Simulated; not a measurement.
# The cluster Cu2O: a spread of methods and bases

How do the results and run time of the cluster Cu2O respond when the settings are drawn wide?

Program: an electronic-structure code, Gaussian basis. Level of theory: the settings change from run to run. These are calculated values, not measurements.

1 further run of the same task is left out (set aside as unsound or not needed).

### 1 The molecule

An earlier r2SCAN-D4 in a triple-zeta def2 set relaxation fixed the geometry.

3 atoms, charge 0, spin multiplicity 1.

Atoms are counted from 1 here; the program's logs count them from 0.

Bond lengths: Cu1–O3 1.758 Å, Cu2–O3 1.758 Å. Angles: Cu1–O3–Cu2 88.4°.

### 2 RPBE/def2-mTZVPP

Options: charge -1, multiplicity 2, a grid of angular degree 11, D4 dispersion.

Contents of in.yaml:

```yaml
crystal:
  periodic: [false, false, false]
  atoms:
    - {symbol: Cu, position_ang: [-0.025513, -1.295827, -0.016426]}
    - {symbol: Cu, position_ang: [-0.774367, 1.039229, 0.020766]}
    - {symbol: O, position_ang: [0.799889, 0.256589, -0.004339]}
basis:
  gaussian: {orbitals: def2-mTZVPP, final_grid: {core_spheres: 5, valence_spheres: 4, degree: 11}}
total_charge: -1
magnetization: {spin_polarized: true, initial_magnetization: 1}
hamiltonian: {xc: {name: RPBE}, dispersion: d4}
output: {forces: true}
```

Launch:

```sh
dft run in.yaml --threads 2 --pin off --events-out ev --progress --plain --max-ram 4352MiB
```

The log of the run:

```text
Functional definition: RPBE
  name "RPBE"
  cite "Hammer, Hansen & Nørskov, Phys. Rev. B 59, 7413 (1999) doi:10.1103/PhysRevB.59.7413"
  cite "Perdew, Burke & Ernzerhof, Phys. Rev. Lett. 77, 3865 (1996) doi:10.1103/PhysRevLett.77.3865"
  parameter kappa = 0.804
  parameter beta = 0.06672455060314922
  exchange = rpbe_x(kappa = kappa, mu = beta*pi^2/3)
  correlation = pbe_c(beta = beta)
909 factors; their error is unknown
mean field evaluation 1: about -91272.5077 eV, gradient 1.6e2 eV
mean field evaluation 2: about -90979.6217 eV, gradient 4.0e2 eV
mean field evaluation 4: about -91242.9566 eV, gradient 1.3e2 eV
mean field evaluation 8: about -91327.1656 eV, gradient 2.6e0 eV
mean field evaluation 16: about -91327.1528 eV, gradient 8.3e-2 eV
mean field evaluation 32: about -91326.0459 eV, gradient 2.0e-1 eV
mean field evaluation 64: about -91326.2604 eV, gradient 1.2e0 eV
mean field evaluation 96: about -91322.2328 eV, gradient 3.4e1 eV
mean field evaluation 128: about -91324.1177 eV, gradient 2.6e0 eV
mean field evaluation 160: about -91326.1180 eV, gradient 4.2e0 eV
mean field -91327.15285693 eV, -3356.2109637246 hartree, gradient 3.3e-5 eV, S^2 0.762479; 10 other end points of the search recorded, 0 dependent functions left out
the calculation of the forces begins
reference -91327.15291436 eV, -3356.2109658352 hartree; 34, 33 occupied and 56, 57 virtual orbitals, 909 factors
Total energy: -91327.40325081 eV, -3356.2201655300 hartree
Atom 0 at    -0.025513    -1.295827    -0.016426 Å, force    -0.508541    -1.236028    -0.011043 eV/Å
Atom 1 at    -0.774367     1.039229     0.020766 Å, force    -1.132505     0.709602     0.019946 eV/Å
Atom 2 at     0.799889     0.256589    -0.004339 Å, force     1.641046     0.526426    -0.008903 eV/Å
Dipole moment:    -0.384308    -0.123281     0.002085 e Å
```

Wall time 15 s (2 threads of Arm Neoverse V1, shared host).

Largest force 1.723 eV/Å, ⟨S²⟩ 0.762.

### 3 B2GP-PLYP/STO-3G

Set apart from the defaults: multiplicity 3, coordinates scaled by 1.12.

Contents of in.yaml:

```yaml
crystal:
  periodic: [false, false, false]
  atoms:
    - {symbol: Cu, position_ang: [-0.028574, -1.451327, -0.018397]}
    - {symbol: Cu, position_ang: [-0.867291, 1.163936, 0.023257]}
    - {symbol: O, position_ang: [0.895876, 0.287379, -0.004860]}
basis:
  gaussian: {orbitals: STO-3G}
magnetization: {spin_polarized: true, initial_magnetization: 2}
hamiltonian: {xc: {name: B2GP-PLYP}}
scf: {omitted_lower_state_checks: [starts]}
output: {forces: true}
```

Launched as before.

The log of the run, cut to the lines that bear on the results:

```text
Functional definition: B2GP-PLYP
  name "B2GP-PLYP"
  cite "Karton, Tarnopolsky, Lamère, Schatz & Martin, J. Phys. Chem. A 112, 12868 (2008) doi:10.1021/jp801805p"
  cite "Becke, Phys. Rev. A 38, 3098 (1988) doi:10.1103/PhysRevA.38.3098"
  cite "Lee, Yang & Parr, Phys. Rev. B 37, 785 (1988) doi:10.1103/PhysRevB.37.785"
[...]
376 factors; integrals over basis functions are off by at most 7.7e-4 eV
[...]
a density is far from that of the atoms, so the factors are made again for it
405 factors; integrals over basis functions are off by at most 3.2e-5 eV
[...]
mean field -90247.72275744 eV, -3316.5426392324 hartree, gradient 1.9e-7 eV, S^2 4.090345; 1 other end points of the search recorded, 0 dependent functions left out
11 core orbitals not correlated: weight in the atoms' cores, before any rotation towards them, 1.000 or more for the frozen orbitals, at most 0.000 for the correlated occupied ones
reference -90247.72284337 eV, -3316.5426423903 hartree; 23, 21 occupied and 7, 9 virtual orbitals, 405 factors
second order -4.60104222 eV of doubles, -0.00000000 eV of singles
[...]
WARN: the results are in doubt because the forces break the atoms' symmetry
Total energy: -90249.37921857 eV, -3316.6035130561 hartree
Atom 0 at    -0.028574    -1.451327    -0.018397 Å, force     2.210158     7.139423     0.070732 eV/Å
Atom 1 at    -0.867291     1.163936     0.023257 Å, force     4.298278    -3.700675    -0.088661 eV/Å
Atom 2 at     0.895876     0.287379    -0.004860 Å, force    -6.508436    -3.438748     0.017929 eV/Å
Dipole moment:    -0.153053    -1.397713    -0.016518 e Å
In doubt: the forces break the atoms' symmetry
Checks for a lower state left out: starts
```

It took 50 s on 2 threads of Arm Neoverse V1, shared host.

Largest force 7.474 eV/Å, dipole 6.75 D, ⟨S²⟩ 4.090. The spin excess of 2.09 shows a contaminated determinant. The log holds a warning on this run.

### 4 revPBE/cc-pVDZ

This run has atoms shaken by 0.08 Å.

Contents of in.yaml:

```yaml
crystal:
  periodic: [false, false, false]
  atoms:
    - {symbol: Cu, position_ang: [-0.128715, -1.199151, 0.037988]}
    - {symbol: Cu, position_ang: [-0.724872, 1.138111, -0.060508]}
    - {symbol: O, position_ang: [0.877481, 0.294016, -0.031773]}
basis:
  gaussian: {orbitals: cc-pVDZ}
hamiltonian: {xc: {name: revPBE}}
scf: {omitted_lower_state_checks: [starts]}
output: {forces: true}
```

Same command.

The log of the run, cut to the lines that bear on the results:

```text
Functional definition: revPBE
  name "revPBE"
  cite "Zhang & Yang, Phys. Rev. Lett. 80, 890 (1998) doi:10.1103/PhysRevLett.80.890"
  cite "Perdew, Burke & Ernzerhof, Phys. Rev. Lett. 77, 3865 (1996) doi:10.1103/PhysRevLett.77.3865"
[...]
1211 factors; their error is unknown
[...]
mean field -91324.70725220 eV, -3356.1210894084 hartree, gradient 5.8e-5 eV, S^2 0.000000; 0 other end points of the search recorded, 0 dependent functions left out
[...]
reference -91324.70730165 eV, -3356.1210912256 hartree; 33, 33 occupied and 67, 67 virtual orbitals, 1211 factors
Total energy: -91324.70730165 eV, -3356.1210912256 hartree
Atom 0 at    -0.128715    -1.199151     0.037988 Å, force     0.229025    -0.263010     0.010285 eV/Å
Atom 1 at    -0.724872     1.138111    -0.060508 Å, force     0.171433     0.288267    -0.013355 eV/Å
Atom 2 at     0.877481     0.294016    -0.031773 Å, force    -0.400458    -0.025257     0.003070 eV/Å
Dipole moment:    -0.682859    -0.168212     0.010666 e Å
Checks for a lower state left out: starts
```

Wall time 2.1 s (2 threads of Arm Neoverse V1, shared host).

Largest force 0.401 eV/Å, dipole 3.38 D.

### 5 RPBE/def2-SVPD

Options: D3(BJ) with three-body dispersion.

Contents of in.yaml:

```yaml
crystal:
  periodic: [false, false, false]
  atoms:
    - {symbol: Cu, position_ang: [-0.025513, -1.295827, -0.016426]}
    - {symbol: Cu, position_ang: [-0.774367, 1.039229, 0.020766]}
    - {symbol: O, position_ang: [0.799889, 0.256589, -0.004339]}
basis:
  gaussian: {orbitals: def2-SVPD}
hamiltonian: {xc: {name: RPBE}, dispersion: d3bjatm}
output: {forces: true}
```

Same command.

The log of the run, cut to the lines that bear on the results:

```text
Functional definition: RPBE
  name "RPBE"
  cite "Hammer, Hansen & Nørskov, Phys. Rev. B 59, 7413 (1999) doi:10.1103/PhysRevB.59.7413"
  cite "Perdew, Burke & Ernzerhof, Phys. Rev. Lett. 77, 3865 (1996) doi:10.1103/PhysRevLett.77.3865"
[...]
985 factors; their error is unknown
[...]
mean field -91311.25910497 eV, -3355.6268791133 hartree, gradient 1.2e-5 eV, S^2 0.000000; 6 other end points of the search recorded, 0 dependent functions left out
[...]
reference -91311.25914400 eV, -3355.6268805476 hartree; 33, 33 occupied and 58, 58 virtual orbitals, 985 factors
Total energy: -91311.86130400 eV, -3355.6490095195 hartree
Atom 0 at    -0.025513    -1.295827    -0.016426 Å, force    -0.321732    -0.408336    -0.002180 eV/Å
Atom 1 at    -0.774367     1.039229     0.020766 Å, force    -0.499186     0.144996     0.006633 eV/Å
Atom 2 at     0.799889     0.256589    -0.004339 Å, force     0.820918     0.263339    -0.004453 eV/Å
Dipole moment:    -0.747519    -0.239794     0.004055 e Å
```

Wall time 6 s (2 threads of Arm Neoverse V1, shared host).

Largest force 0.862 eV/Å, dipole 3.77 D.

### 6 BHLYP/6-31G

Set apart from the defaults: atoms shaken by 0.15 Å, D3(BJ) with three-body dispersion, relativity set to scalar.

Contents of in.yaml:

```yaml
crystal:
  periodic: [false, false, false]
  atoms:
    - {symbol: Cu, position_ang: [-0.216204, -1.453876, -0.006656]}
    - {symbol: Cu, position_ang: [-0.533933, 1.235629, 0.282917]}
    - {symbol: O, position_ang: [1.013878, 0.128759, -0.121429]}
basis:
  gaussian: {orbitals: 6-31G}
hamiltonian: {xc: {name: BHLYP}, dispersion: d3bjatm, pseudopotentials: {relativity: scalar}}
```

The command is unchanged.

The log of the run:

```text
Functional definition: BHLYP
  name "BHLYP"
  cite "Becke, J. Chem. Phys. 98, 1372 (1993) doi:10.1063/1.464304"
  cite "Becke, Phys. Rev. A 38, 3098 (1988) doi:10.1103/PhysRevA.38.3098"
  cite "Lee, Yang & Parr, Phys. Rev. B 37, 785 (1988) doi:10.1103/PhysRevB.37.785"
  parameter a = 0.5
  exchange = (1 - a)*b88_x + a*exact_x
  correlation = lyp_c
647 factors; integrals over basis functions are off by at most 6.8e-4 eV
mean field evaluation 1: about -91921.3326 eV, gradient 8.8e1 eV
mean field evaluation 2: about -91789.4747 eV, gradient 2.4e2 eV
mean field evaluation 4: about -91932.0652 eV, gradient 2.4e1 eV
mean field evaluation 8: about -91933.3878 eV, gradient 1.1e0 eV
mean field evaluation 16: about -91933.5053 eV, gradient 1.1e-2 eV
mean field -91933.50529489 eV, -3378.4940048191 hartree, gradient 5.0e-5 eV, S^2 0.000000; 0 other end points of the search recorded, 0 dependent functions left out
reference -91933.50542832 eV, -3378.4940097226 hartree; 33, 33 occupied and 34, 34 virtual orbitals, 647 factors
Total energy: -91933.61105089 eV, -3378.4978912807 hartree
Relativity: scalar
```

Wall time 1.9 s (2 threads of Arm Neoverse V1, shared host).

### 7 B97/cc-pVDZ

This run has charge -1, multiplicity 2, coordinates scaled by 0.96.

Contents of in.yaml:

```yaml
crystal:
  periodic: [false, false, false]
  atoms:
    - {symbol: Cu, position_ang: [-0.024492, -1.243994, -0.015769]}
    - {symbol: Cu, position_ang: [-0.743392, 0.997660, 0.019935]}
    - {symbol: O, position_ang: [0.767894, 0.246325, -0.004166]}
basis:
  gaussian: {orbitals: cc-pVDZ}
total_charge: -1
magnetization: {spin_polarized: true, initial_magnetization: 1}
hamiltonian: {xc: {name: B97}}
output: {forces: true}
```

Launched as before.

The log of the run, cut to the lines that bear on the results:

```text
Functional definition: B97
  name "B97"
  cite "Becke, J. Chem. Phys. 107, 8554 (1997) doi:10.1063/1.475007"
[...]
      + integral(e_c_pw_opposite_spin*poly(b97_u_opposite, cos0, cos1, cos2))
1059 factors; integrals over basis functions are off by at most 9.5e-4 eV
[...]
mean field -91325.21991988 eV, -3356.1399295984 hartree, gradient 3.5e-5 eV, S^2 0.767975; 9 other end points of the search recorded, 0 dependent functions left out
[...]
reference -91325.21994387 eV, -3356.1399304800 hartree; 34, 33 occupied and 66, 67 virtual orbitals, 1059 factors
Total energy: -91325.21994387 eV, -3356.1399304800 hartree
Atom 0 at    -0.024492    -1.243994    -0.015769 Å, force    -1.039258    -3.310534    -0.032661 eV/Å
Atom 1 at    -0.743392     0.997660     0.019935 Å, force    -2.770683     2.088355     0.053330 eV/Å
Atom 2 at     0.767894     0.246325    -0.004166 Å, force     3.809941     1.222178    -0.020670 eV/Å
Dipole moment:    -0.191331    -0.061376     0.001038 e Å
```

Wall time 65 s (2 threads of Arm Neoverse V1, shared host).

Largest force 4.001 eV/Å, ⟨S²⟩ 0.768.

### 8 B3LYP/def2-mTZVPP

Set apart from the defaults: D3(BJ) dispersion.

Contents of in.yaml:

```yaml
crystal:
  periodic: [false, false, false]
  atoms:
    - {symbol: Cu, position_ang: [-0.025513, -1.295827, -0.016426]}
    - {symbol: Cu, position_ang: [-0.774367, 1.039229, 0.020766]}
    - {symbol: O, position_ang: [0.799889, 0.256589, -0.004339]}
basis:
  gaussian: {orbitals: def2-mTZVPP}
hamiltonian: {xc: {name: B3LYP}, dispersion: d3bj}
scf: {omitted_lower_state_checks: [starts]}
```

Same command.

The log of the run, cut to the lines that bear on the results:

```text
Functional definition: B3LYP
  name "B3LYP"
  cite "Stephens, Devlin, Chabalowski & Frisch, J. Phys. Chem. 98, 11623 (1994) doi:10.1021/j100096a001"
  cite "Becke, Phys. Rev. A 38, 3098 (1988) doi:10.1103/PhysRevA.38.3098"
  cite "Lee, Yang & Parr, Phys. Rev. B 37, 785 (1988) doi:10.1103/PhysRevB.37.785"
  cite "Vosko, Wilk & Nusair, Can. J. Phys. 58, 1200 (1980) doi:10.1139/p80-159"
[...]
949 factors; integrals over basis functions are off by at most 5.3e-4 eV
[...]
mean field -91331.16018684 eV, -3356.3582303826 hartree, gradient 3.7e-5 eV, S^2 0.000000; 0 other end points of the search recorded, 0 dependent functions left out
reference -91331.16040288 eV, -3356.3582383220 hartree; 33, 33 occupied and 57, 57 virtual orbitals, 949 factors
Total energy: -91331.27024810 eV, -3356.3622750594 hartree
Checks for a lower state left out: starts
```

Run time: 1.9 s. Hardware: 2 threads of Arm Neoverse V1, shared host.

### 9 BHLYP/def2-mTZVP

Set apart from the defaults: a point charge of 1.00 e beside it, the search for lower states set to off.

Edit in.yaml of step 8 so:

```diff
@@ -7,4 +7,5 @@
 basis:
-  gaussian: {orbitals: def2-mTZVPP}
-hamiltonian: {xc: {name: B3LYP}, dispersion: d3bj}
-scf: {omitted_lower_state_checks: [starts]}
+  gaussian: {orbitals: def2-mTZVP, point_charges: [{charge: 1.00, position_ang: [5.701, 0.545, -0.586]}]}
+hamiltonian: {xc: {name: BHLYP}}
+scf: {lower_state_search: off}
+output: {forces: true}
```

Launched as before.

The log of the run, cut to the lines that bear on the results:

```text
Functional definition: BHLYP
  name "BHLYP"
  cite "Becke, J. Chem. Phys. 98, 1372 (1993) doi:10.1063/1.464304"
  cite "Becke, Phys. Rev. A 38, 3098 (1988) doi:10.1103/PhysRevA.38.3098"
  cite "Lee, Yang & Parr, Phys. Rev. B 37, 785 (1988) doi:10.1103/PhysRevB.37.785"
[...]
944 factors; integrals over basis functions are off by at most 4.7e-4 eV
[...]
mean field -91324.13134804 eV, -3356.0999253210 hartree, gradient 8.6e-6 eV, S^2 0.000000; 0 other end points of the search recorded, 0 dependent functions left out
[...]
reference -91324.13149979 eV, -3356.0999308975 hartree; 33, 33 occupied and 57, 57 virtual orbitals, 944 factors
Total energy: -91324.13149979 eV, -3356.0999308975 hartree
Atom 0 at    -0.025513    -1.295827    -0.016426 Å, force    -0.138411    -1.008731    -0.000243 eV/Å
Atom 1 at    -0.774367     1.039229     0.020766 Å, force    -0.734969     0.819190     0.025031 eV/Å
Atom 2 at     0.799889     0.256589    -0.004339 Å, force     1.087206     0.182401    -0.054740 eV/Å
Dipole moment:    -1.174548    -0.323463     0.019537 e Å
Checks for a lower state left out: stability, starts, cluster_reference, orbital_swaps, neighbouring_geometries, increment
```

Run time: 1.9 s. Hardware: 2 threads of Arm Neoverse V1, shared host.

Largest force 1.104 eV/Å, dipole 5.85 D.

### 10 wB97M-V/def2-SVPD

Options: charge -1, multiplicity 2, relativity set to scalar.

Contents of in.yaml:

```yaml
crystal:
  periodic: [false, false, false]
  atoms:
    - {symbol: Cu, position_ang: [-0.025513, -1.295827, -0.016426]}
    - {symbol: Cu, position_ang: [-0.774367, 1.039229, 0.020766]}
    - {symbol: O, position_ang: [0.799889, 0.256589, -0.004339]}
basis:
  gaussian: {orbitals: def2-SVPD}
total_charge: -1
magnetization: {spin_polarized: true, initial_magnetization: 1}
hamiltonian: {xc: {name: wB97M-V}, pseudopotentials: {relativity: scalar}}
scf: {omitted_lower_state_checks: [starts]}
```

The command is unchanged.

The log of the run, cut to the lines that bear on the results:

```text
Functional definition: wB97M-V
  name "wB97M-V"
  cite "Mardirossian & Head-Gordon, J. Chem. Phys. 144, 214110 (2016) doi:10.1063/1.4952647"
  cite "Becke, J. Chem. Phys. 107, 8554 (1997) doi:10.1063/1.475007"
  cite "Vydrov & Van Voorhis, J. Chem. Phys. 133, 244103 (2010) doi:10.1063/1.3521275"
  # Of w^i u^j: cxij and so on, Table III.
[...]
  gx(w, u) = 1 - cx + cx01*u + cx10*w
  gss(w, u) = css00 + css04*u^4 + css10*w + css20*w^2 + css43*w^4*u^3
  gos(w, u) = cos00 + cos10*w + (cos20 + cos21*u)*w^2 + (cos60 + cos61*u)*w^6
[...]
      + integral(e_c_pw_mod_opposite_spin*gos(b97_w_opposite, b97_u_opposite)) + vv10(b, c)
[...]
947 factors; integrals over basis functions are off by at most 7.7e-4 eV
185 factors; integrals over basis functions are off by at most 8.7e-5 eV
[...]
mean field -91934.08063466 eV, -3378.5151481657 hartree, gradient 5.5e-6 eV, S^2 0.797404; 0 other end points of the search recorded, 0 dependent functions left out
reference -91934.08066922 eV, -3378.5151494357 hartree; 34, 33 occupied and 57, 58 virtual orbitals, 947 factors
Total energy: -91934.08066922 eV, -3378.5151494357 hartree
Relativity: scalar
Checks for a lower state left out: starts
```

Wall time 36 s (2 threads of Arm Neoverse V1, shared host).

⟨S²⟩ 0.797.

### 11 r2SCAN50/cc-pVDZ

This run has unrestricted orbitals, density fitting with def2-universal-jkfit, a grid of angular degree 11, D4 dispersion.

Contents of in.yaml:

```yaml
crystal:
  periodic: [false, false, false]
  atoms:
    - {symbol: Cu, position_ang: [-0.025513, -1.295827, -0.016426]}
    - {symbol: Cu, position_ang: [-0.774367, 1.039229, 0.020766]}
    - {symbol: O, position_ang: [0.799889, 0.256589, -0.004339]}
basis:
  gaussian: {orbitals: cc-pVDZ, fitting: {mean_field: def2-universal-jkfit}, final_grid: {core_spheres: 5, valence_spheres: 4, degree: 11}}
magnetization: {spin_polarized: true, initial_magnetization: 0}
hamiltonian: {xc: {name: r2SCAN50}, dispersion: d4}
```

The command is unchanged.

The log of the run, cut to the lines that bear on the results:

```text
Functional definition: r2SCAN50
  name "r2SCAN50"
  cite "Bursch, Neugebauer, Ehlert & Grimme, J. Chem. Phys. 156, 134105 (2022) doi:10.1063/5.0086040"
  cite "Furness, Kaplan, Ning, Perdew & Sun, J. Phys. Chem. Lett. 11, 8208 (2020) doi:10.1021/acs.jpclett.0c02405"
  cite "Furness, Kaplan, Ning, Perdew & Sun, J. Phys. Chem. Lett. 11, 9248 (2020) doi:10.1021/acs.jpclett.0c03077"
  parent r2scan
[...]
605 factors; integrals over basis functions are off by at most 8.1e-2 eV
[...]
mean field -91321.72913264 eV, -3356.0116455334 hartree, gradient 1.5e-5 eV, S^2 0.000000; 3 other end points of the search recorded, 0 dependent functions left out
reference -91321.72914665 eV, -3356.0116460483 hartree; 33, 33 occupied and 67, 67 virtual orbitals, 605 factors
Total energy: -91321.74747315 eV, -3356.0123195346 hartree
```

Wall time 12 s (2 threads of Arm Neoverse V1, shared host).

⟨S²⟩ 0.000.

### 12 PBEsol/6-31G*

Set apart from the defaults: density fitting with def2-universal-jkfit, D4 dispersion, the search for lower states set to off.

Contents of in.yaml:

```yaml
crystal:
  periodic: [false, false, false]
  atoms:
    - {symbol: Cu, position_ang: [-0.025513, -1.295827, -0.016426]}
    - {symbol: Cu, position_ang: [-0.774367, 1.039229, 0.020766]}
    - {symbol: O, position_ang: [0.799889, 0.256589, -0.004339]}
basis:
  gaussian: {orbitals: "6-31G*", fitting: {mean_field: def2-universal-jkfit}}
hamiltonian: {xc: {name: PBEsol}, dispersion: d4}
scf: {lower_state_search: off}
output: {forces: true}
```

Same command.

The log of the run, cut to the lines that bear on the results:

```text
Functional definition: PBEsol
  name "PBEsol"
  cite "Perdew et al., Phys. Rev. Lett. 100, 136406 (2008) doi:10.1103/PhysRevLett.100.136406"
  cite "Perdew, Burke & Ernzerhof, Phys. Rev. Lett. 77, 3865 (1996) doi:10.1103/PhysRevLett.77.3865"
  parent pbesol
[...]
605 factors; integrals over basis functions are off by at most 2.6e-1 eV
[...]
mean field -91216.72394954 eV, -3352.1527762294 hartree, gradient 4.5e-6 eV, S^2 0.000000; 0 other end points of the search recorded, 0 dependent functions left out
[...]
reference -91216.72398204 eV, -3352.1527774238 hartree; 33, 33 occupied and 54, 54 virtual orbitals, 605 factors
Total energy: -91216.74336960 eV, -3352.1534899034 hartree
Atom 0 at    -0.025513    -1.295827    -0.016426 Å, force     0.314495     2.661994     0.031241 eV/Å
Atom 1 at    -0.774367     1.039229     0.020766 Å, force     1.803961    -1.982421    -0.042734 eV/Å
Atom 2 at     0.799889     0.256589    -0.004339 Å, force    -2.118456    -0.679573     0.011492 eV/Å
Dipole moment:    -0.603454    -0.193580     0.003274 e Å
Checks for a lower state left out: stability, starts, cluster_reference, orbital_swaps, neighbouring_geometries, increment
```

Wall time 0.95 s (2 threads of Arm Neoverse V1, shared host).

Largest force 2.681 eV/Å, dipole 3.04 D.

### 13 All runs side by side

```csv
level,charge,multiplicity,geometry,functions,energy (eV),time
RPBE/def2-mTZVPP,-1,2,relaxed,90,-91327.403,15 s
B2GP-PLYP/STO-3G,0,3,scaled,41,-90249.379,50 s
revPBE/cc-pVDZ,0,1,shaken,100,-91324.707,2.1 s
RPBE/def2-SVPD,0,1,relaxed,91,-91311.861,6 s
BHLYP/6-31G,0,1,shaken,67,-91933.611,1.9 s
B97/cc-pVDZ,-1,2,scaled,100,-91325.220,65 s
B3LYP/def2-mTZVPP,0,1,relaxed,90,-91331.270,1.9 s
BHLYP/def2-mTZVP,0,1,"relaxed, point charge",90,-91324.131,1.9 s
wB97M-V/def2-SVPD,-1,2,relaxed,91,-91934.081,36 s
r2SCAN50/cc-pVDZ,0,1,relaxed,100,-91321.747,12 s
PBEsol/6-31G*,0,1,relaxed,87,-91216.743,0.95 s
```

### 14 Results

| quantity | value |
| --- | --- |
| runs | 11 |
| quickest | PBEsol/6-31G*, 0.95 s |
| slowest | B97/cc-pVDZ, 65 s |
| spread of total energies, same state and geometry | 114.5 eV |
| dipole, same state and geometry | 3.04 to 3.77 D |

**Reading.** B97/cc-pVDZ took 68 times as long as PBEsol/6-31G*. The jobs differ in tasks and options as well as level. At the r2SCAN-D4/def2-TZVP geometry and in the same state, runs without warnings or point charges leave forces up to 2.68 eV/Å (PBEsol/6-31G*).
